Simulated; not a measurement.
**BH₃+ (doublet): correlated methods under varied settings at a displaced geometry (v1)**

Aim: run BH₃+ (doublet) at one geometry under a spread of methods and options, and see what each costs and gives.

The runs use an electronic-structure code, Gaussian basis; the settings change from run to run.

14 further runs of the same task are left out: 2 for a known fault of the program, 8 that didn't finish, 4 set aside as unsound or not needed.

## Step 1: The system

The geometry is a PBE0/def2-TZVP stationary point (not a proven minimum) with its atoms shifted at random (size 0.040 Å).

4 atoms, charge 1, spin multiplicity 2.

Atoms are counted from 1 here; the program's logs count them from 0.

Bond lengths: B1–H2 1.276 Å, B1–H3 1.122 Å, B1–H4 1.308 Å. Angles: H2–B1–H3 144.4°, H2–B1–H4 67.7°, H3–B1–H4 147.9°.

## Step 2: CCSDT on ROHF/6-31G

File in.yaml:

```yaml
crystal:
  periodic: [false, false, false]
  atoms:
    - {symbol: B, position_ang: [0.000681, -0.000538, 0.074616]}
    - {symbol: H, position_ang: [-0.000152, 0.701104, -0.991284]}
    - {symbol: H, position_ang: [0.047812, 0.042630, 1.195063]}
    - {symbol: H, position_ang: [-0.054965, -0.737968, -1.004094]}
basis:
  gaussian: {orbitals: 6-31G}
total_charge: 1
magnetization: {spin_polarized: false, initial_magnetization: 1}
correlation: {method: ccsdt, electrons: outside_noble_gas}
scf: {omitted_lower_state_checks: [cluster_reference]}
```

The run is started by

```console
$ dft run in.yaml --threads 1 --pin off --events-out ev --progress --plain --max-ram 2393MiB
```

The log of the run (excerpt; [...] marks lines left out):

```text
Functional definition: HF
  name "HF"
  cite "Fock, Z. Phys. 61, 126 (1930) doi:10.1007/BF01340294"
  parent pbe
[...]
333 factors; integrals over basis functions are off by at most 1.2e-7 eV
[...]
mean field -706.13941891 eV, -25.9501450066 hartree, gradient 2.3e-6 eV, S^2 0.750000; 0 other end points of the search recorded, 0 dependent functions left out
1 core orbitals not correlated: weight in the atoms' cores, before any rotation towards them, 1.000 or more for the frozen orbitals, at most 0.000 for the correlated occupied ones
reference -706.13941891 eV, -25.9501450066 hartree; 3, 2 occupied and 11, 12 virtual orbitals, 333 factors
second order -1.17121488 eV of doubles, -0.03527268 eV of singles
cycle   1  -1.50980906 eV  change   -3.0e-1 eV  update   4.2e-2
[...]
cycle  13  -1.67898773 eV  change   -1.1e-7 eV  update   1.9e-7
Total energy: -707.81840665 eV, -26.0118466677 hartree
Checks for a lower state left out: cluster_reference
```

It took 0.33 s on 1 thread of Arm Neoverse V1, shared host.

From the report: correlation -1.6790 eV; T1 0.015; largest double amplitude 0.05.

## Step 3: BCCD on UHF/6-31++G**

File in.yaml:

```yaml
crystal:
  periodic: [false, false, false]
  atoms:
    - {symbol: B, position_ang: [0.000681, -0.000538, 0.074616]}
    - {symbol: H, position_ang: [-0.000152, 0.701104, -0.991284]}
    - {symbol: H, position_ang: [0.047812, 0.042630, 1.195063]}
    - {symbol: H, position_ang: [-0.054965, -0.737968, -1.004094]}
basis:
  gaussian: {orbitals: "6-31++G**"}
total_charge: 1
magnetization: {spin_polarized: true, initial_magnetization: 1}
correlation: {method: bccd, electrons: valence}
accuracy: high
scf: {lower_state_search: off}
output: {forces: true}
```

Same command.

The log of the run (excerpt; [...] marks lines left out):

```text
Functional definition: HF
  name "HF"
  cite "Fock, Z. Phys. 61, 126 (1930) doi:10.1007/BF01340294"
  parent pbe
[...]
720 factors; integrals over basis functions are off by at most 3.1e-9 eV
[...]
mean field -706.85713812 eV, -25.9765207008 hartree, gradient 1.8e-8 eV, S^2 0.757148; 0 other end points of the search recorded, 0 dependent functions left out
1 core orbitals not correlated: weight in the atoms' cores, before any rotation towards them, 1.000 or more for the frozen orbitals, at most 0.000 for the correlated occupied ones
reference -706.85713812 eV, -25.9765207008 hartree; 3, 2 occupied and 33, 34 virtual orbitals, 720 factors
second order -1.92704823 eV of doubles, -0.00000000 eV of singles
cycle   1  -2.29581818 eV  change   -3.7e-1 eV  update   4.1e-2
[...]
cycle  23  -2.43553866 eV  change  -2.4e-10 eV  update  3.2e-10
[...]
Total energy: -709.29267677 eV, -26.0660250956 hartree
Atom 0 at     0.000681    -0.000538     0.074616 Å, force    -0.037916    -0.163231    -2.424716 eV/Å
Atom 1 at    -0.000152     0.701104    -0.991284 Å, force    -0.010115    -0.124173     0.320203 eV/Å
Atom 2 at     0.047812     0.042630     1.195063 Å, force     0.030740    -0.025604     1.400576 eV/Å
Atom 3 at    -0.054965    -0.737968    -1.004094 Å, force     0.017291     0.313008     0.703937 eV/Å
Dipole moment:    -0.010142    -0.015631    -0.230042 e Å
Checks for a lower state left out: starts, cluster_reference, orbital_swaps, neighbouring_geometries, increment
```

Wall time 3.3 s (1 thread of Arm Neoverse V1, shared host).

From the report: ⟨S²⟩ of the determinant 0.757 (pure doublet: 0.75); correlation -2.4355 eV; largest double amplitude 0.04.

## Step 4: CASSCF(3,6)/def2-mTZVP

File in.yaml:

```yaml
crystal:
  periodic: [false, false, false]
  atoms:
    - {symbol: B, position_ang: [0.000681, -0.000538, 0.074616]}
    - {symbol: H, position_ang: [-0.000152, 0.701104, -0.991284]}
    - {symbol: H, position_ang: [0.047812, 0.042630, 1.195063]}
    - {symbol: H, position_ang: [-0.054965, -0.737968, -1.004094]}
basis:
  gaussian: {orbitals: def2-mTZVP}
total_charge: 1
magnetization: {spin_polarized: false, initial_magnetization: 1}
correlation: {active_space: {window: {electrons: 3, orbitals: 6}}}
output: {forces: true}
```

Launched as before.

The log of the run (excerpt; [...] marks lines left out):

```text
Functional definition: HF
  name "HF"
  cite "Fock, Z. Phys. 61, 126 (1930) doi:10.1007/BF01340294"
  parent pbe
[...]
284 factors; integrals over basis functions are off by at most 1.0e-3 eV
[...]
mean field -706.72015679 eV, -25.9714867299 hartree, gradient 1.8e-6 eV, S^2 0.750000; 0 other end points of the search recorded, 0 dependent functions left out
reference -706.72015679 eV, -25.9714867299 hartree; 4, 3 occupied and 24, 25 virtual orbitals, 284 factors
state -707.59510246 eV, -26.0036403902 hartree
[...]
Total energy: -707.59510246 eV, -26.0036403902 hartree
Atom 0 at     0.000681    -0.000538     0.074616 Å, force    -0.017137    -0.124272    -1.916837 eV/Å
Atom 1 at    -0.000152     0.701104    -0.991284 Å, force    -0.001407     0.233897     0.168951 eV/Å
Atom 2 at     0.047812     0.042630     1.195063 Å, force     0.020894    -0.041428     1.214756 eV/Å
Atom 3 at    -0.054965    -0.737968    -1.004094 Å, force    -0.002350    -0.068196     0.533130 eV/Å
Dipole moment:    -0.010083    -0.015676    -0.224896 e Å
```

It took 0.51 s on 1 thread of Arm Neoverse V1, shared host.

From the report: 90 determinants; active occupations 1.97, 1.00, 0.02, 0.01, 0.00, 0.00.

## Step 5: CASCI(1,4)/STO-3G

in.yaml, as its differences from that of step 4:

```diff
@@ -8,6 +8,5 @@
 basis:
-  gaussian: {orbitals: def2-mTZVP}
+  gaussian: {orbitals: STO-3G}
 total_charge: 1
 magnetization: {spin_polarized: false, initial_magnetization: 1}
-correlation: {active_space: {window: {electrons: 3, orbitals: 6}}}
-output: {forces: true}
+correlation: {active_space: {window: {electrons: 1, orbitals: 4}, fixed_orbitals: true}}
```

Launched as before.

The log of the run:

```text
Functional definition: HF
  name "HF"
  cite "Fock, Z. Phys. 61, 126 (1930) doi:10.1007/BF01340294"
  parent pbe
  exchange = exact_x
  correlation = 0
98 factors; integrals over basis functions are off by at most 1.2e-5 eV
mean field evaluation 1: about -697.8072 eV, gradient 8.4e0 eV
mean field evaluation 2: about -697.8048 eV, gradient 8.3e0 eV
mean field evaluation 4: about -698.1086 eV, gradient 1.4e-1 eV
mean field evaluation 8: about -698.1086 eV, gradient 1.1e-4 eV
mean field -698.10860621 eV, -25.6550180833 hartree, gradient 1.2e-6 eV, S^2 0.750000; 0 other end points of the search recorded, 0 dependent functions left out
reference -698.10860621 eV, -25.6550180833 hartree; 4, 3 occupied and 4, 5 virtual orbitals, 98 factors
state -698.10860621 eV, -25.6550180833 hartree
Total energy: -698.10860621 eV, -25.6550180833 hartree
```

It took 0.06 s on 1 thread of Arm Neoverse V1, shared host.

From the report: 4 determinants; active occupations 1.00, 0.00, 0.00, 0.00. With so small a space the active step adds no correlation: the energy is the mean field's.

## Step 6: CCSDT on ROHF/def2-SVP

in.yaml, as its differences from that of step 5:

```diff
@@ -8,5 +8,6 @@
 basis:
-  gaussian: {orbitals: STO-3G}
+  gaussian: {orbitals: def2-SVP}
 total_charge: 1
 magnetization: {spin_polarized: false, initial_magnetization: 1}
-correlation: {active_space: {window: {electrons: 1, orbitals: 4}, fixed_orbitals: true}}
+correlation: {method: ccsdt, electrons: all, diis_vectors: 1}
+output: {forces: true}
```

Launched as before.

The log of the run (excerpt; [...] marks lines left out):

```text
Functional definition: HF
  name "HF"
  cite "Fock, Z. Phys. 61, 126 (1930) doi:10.1007/BF01340294"
  parent pbe
[...]
509 factors; integrals over basis functions are off by at most 2.4e-7 eV
[...]
mean field -706.16213324 eV, -25.9509797426 hartree, gradient 1.2e-6 eV, S^2 0.750000; 0 other end points of the search recorded, 0 dependent functions left out
[...]
reference -706.16213324 eV, -25.9509797426 hartree; 4, 3 occupied and 25, 26 virtual orbitals, 509 factors
second order -1.97840440 eV of doubles, -0.06737853 eV of singles
cycle   1  -2.44523861 eV  change   -4.0e-1 eV  update   4.4e-2
[...]
cycle  15  -2.63708340 eV  change    1.4e-7 eV  update   5.8e-7
[...]
Total energy: -708.79921664 eV, -26.0478907701 hartree
Atom 0 at     0.000681    -0.000538     0.074616 Å, force    -0.051913    -0.213549    -2.497844 eV/Å
Atom 1 at    -0.000152     0.701104    -0.991284 Å, force    -0.012647     0.018239     0.006896 eV/Å
Atom 2 at     0.047812     0.042630     1.195063 Å, force     0.058593     0.001359     2.056021 eV/Å
Atom 3 at    -0.054965    -0.737968    -1.004094 Å, force     0.005966     0.193951     0.434927 eV/Å
Dipole moment:    -0.010631    -0.016215    -0.237540 e Å
```

Wall time 11 s (1 thread of Arm Neoverse V1, shared host); peak memory 0.25 GiB.

From the report: correlation -2.6371 eV; T1 0.013; largest double amplitude 0.05.

## Step 7: All runs side by side

| level | correlated | functions | energy (eV) | time |
| --- | --- | --- | --- | --- |
| CCSDT on ROHF/6-31G | outside noble gas | 15 | -707.8184 | 0.33 s |
| BCCD on UHF/6-31++G** | valence | 37 | -709.2927 | 3.3 s |
| CASSCF(3,6)/def2-mTZVP |  | 28 | -707.5951 | 0.51 s |
| CASCI(1,4)/STO-3G |  | 8 | -698.1086 | 0.06 s |
| CCSDT on ROHF/def2-SVP | all | 29 | -708.7992 | 11 s |

## Step 8: Summary of results

```
quantity                         value
    runs                             5
quickest     CASCI(1,4)/STO-3G, 0.06 s
 slowest  CCSDT on ROHF/def2-SVP, 11 s
```

What this shows: Total energies in different bases, with other cores or another treatment of relativity can't be set against each other. CCSDT on ROHF/def2-SVP took 184 times as long as CASCI(1,4)/STO-3G; the jobs differ in more than the method.
